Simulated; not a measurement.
# N2 (nitrogen): CAM-B3LYP/def2-TZVPPD

Aim: the vertical ionisation energy of N2 (nitrogen) at CAM-B3LYP/def2-TZVPPD, from 2 runs. 

The results are computed with an electronic-structure code.

15 further runs of the same task are left out: 15 set aside as unsound or not needed.

**What was measured.**

NIST CCCBDB quotes, for the gas: vertical ionisation energy 15.58 eV.

The runs below are set against these values where they give the same quantity.

### 1 The molecule

The species is N2 (2 atoms), meant as a singlet with charge 0. As SMILES, `N#N`. The coordinates come from a PBE0-D4/def2-TZVP relaxation.

Bond lengths: N1–N2 1.090 Å.

### 2 A single-point energy at CAM-B3LYP/def2-TZVPPD

molecule.yaml

```yaml
crystal:
  periodic: [false, false, false]
  atoms:
    - {symbol: N, position_ang: [0.465500, -0.150300, 0.239800]}
    - {symbol: N, position_ang: [-0.465500, 0.150300, -0.239800]}
basis:
  gaussian:
    orbitals: def2-TZVPPD.json
hamiltonian:
  xc: {name: CAM-B3LYP}
accuracy: high
output: {orbitals: {seedname: orbitals}}
```

The basis set def2-TZVPPD is read from a file made from the Basis Set Exchange's data (not shown).

Command:

```console
$ dft run molecule.yaml --threads 1 --pin off --max-ram 3480MiB --events-out events.jsonl --progress --plain --runs-dir runs
```

What it wrote:

```text
Warning: RAYON_NUM_THREADS=1 ignored (pool sized by the plan → 1); use --threads N
Functional definition: CAM-B3LYP
  name "CAM-B3LYP"
  parameter alpha = 0.19
  parameter beta = 0.46
  parameter omega = 0.33/bohr
  parameter ac = 0.81
  exchange = (1 - alpha - beta)*b88_x + beta*b88_x_sr(omega) + alpha*exact_x + beta*exact_x_lr(omega)
  correlation = (1 - ac)*vwn5_c + ac*lyp_c
1022 factors; integrals over basis functions are off by at most 3.0e-9 eV
219 factors; integrals over basis functions are off by at most 1.5e-9 eV
mean field evaluation 1: about -2979.7463 eV, gradient 2.0e1 eV
mean field evaluation 2: about -2980.2510 eV, gradient 1.1e1 eV
mean field evaluation 4: about -2980.4590 eV, gradient 5.2e-1 eV
mean field evaluation 8: about -2980.4619 eV, gradient 1.1e-2 eV
mean field evaluation 16: about -2980.4619 eV, gradient 1.0e-8 eV
mean field -2980.46193050 eV, -109.5299557164 hartree, gradient 1.1e-8 eV, S^2 0.000000; 0 other end points of the search recorded, 0 dependent functions left out
reference -2980.46194374 eV, -109.5299562028 hartree; 7, 7 occupied and 67, 67 virtual orbitals, 1022 factors
Total energy: -2980.46194374 eV, -109.5299562028 hartree
```

It took 1.7 s on 1 thread of Arm Neoverse V1, shared host; peak memory 0.13 GiB.

### 3 The doublet cation at the same level

job.yaml

```yaml
crystal:
  periodic: [false, false, false]
  atoms:
    - {symbol: N, position_ang: [0.465500, -0.150300, 0.239800]}
    - {symbol: "N", position_ang: [-0.465500, 0.150300, -0.239800]}
basis:
  gaussian: {orbitals: def2-TZVPPD.json}
accuracy: high
total_charge: 1
magnetization: {spin_polarized: true, initial_magnetization: 1}
hamiltonian: {xc: {name: CAM-B3LYP}}
output: {orbitals: {seedname: orbitals}}
```

The basis set def2-TZVPPD is read from a file made from the Basis Set Exchange's data (not shown).

Command:

```console
$ dft run job.yaml --threads 1 --pin off --max-ram 3480MiB --events-out events.jsonl --progress --plain --runs-dir runs
```

What it wrote:

```text
Warning: RAYON_NUM_THREADS=1 ignored (pool sized by the plan → 1); use --threads N
Functional definition: CAM-B3LYP
  name "CAM-B3LYP"
  parameter alpha = 0.19
  parameter beta = 0.46
  parameter omega = 0.33/bohr
  parameter ac = 0.81
  exchange = (1 - alpha - beta)*b88_x + beta*b88_x_sr(omega) + alpha*exact_x + beta*exact_x_lr(omega)
  correlation = (1 - ac)*vwn5_c + ac*lyp_c
1022 factors; integrals over basis functions are off by at most 3.0e-9 eV
219 factors; integrals over basis functions are off by at most 1.5e-9 eV
mean field evaluation 1: about -2962.9326 eV, gradient 2.2e1 eV
mean field evaluation 2: about -2964.1566 eV, gradient 9.4e0 eV
mean field evaluation 4: about -2964.4351 eV, gradient 4.5e-1 eV
mean field evaluation 8: about -2964.4386 eV, gradient 3.6e-3 eV
mean field evaluation 16: about -2964.4386 eV, gradient 8.0e-8 eV
mean field -2964.43864765 eV, -108.9411109325 hartree, gradient 5.8e-8 eV, S^2 0.754267; 1 other end points of the search recorded, 0 dependent functions left out
reference -2964.43865842 eV, -108.9411113284 hartree; 7, 6 occupied and 67, 68 virtual orbitals, 1022 factors
Total energy: -2964.43865842 eV, -108.9411113284 hartree
```

Wall time 3.6 s (1 thread of Arm Neoverse V1, shared host); peak memory 0.16 GiB.

### 4 What came out

At CAM-B3LYP/def2-TZVPPD:

| quantity | value |
| --- | --- |
| singlet N2: total energy | -109.52996 Eh |
| singlet N2: HOMO energy | -13.89 eV |
| singlet N2: LUMO energy | 0.76 eV |
| singlet N2: HOMO–LUMO gap | 14.65 eV |
| doublet cation: total energy | -108.94111 Eh |
| doublet cation: HOMO energy (highest over α and β) | -25.76 eV |
| doublet cation: LUMO energy (lowest over α and β) | -18.23 eV |
| doublet cation: ⟨S²⟩ | 0.754 |
| vertical ionisation energy (to the doublet cation) | 16.023 eV |

Removing an electron at fixed nuclei costs 16.02 eV (1546 kJ/mol). The negative HOMO energy of the first species, 13.89 eV, lies 2.14 eV below that difference. The measured vertical value is 15.58 eV (NIST CCCBDB): this level is 0.44 eV (2.8 %) too high.
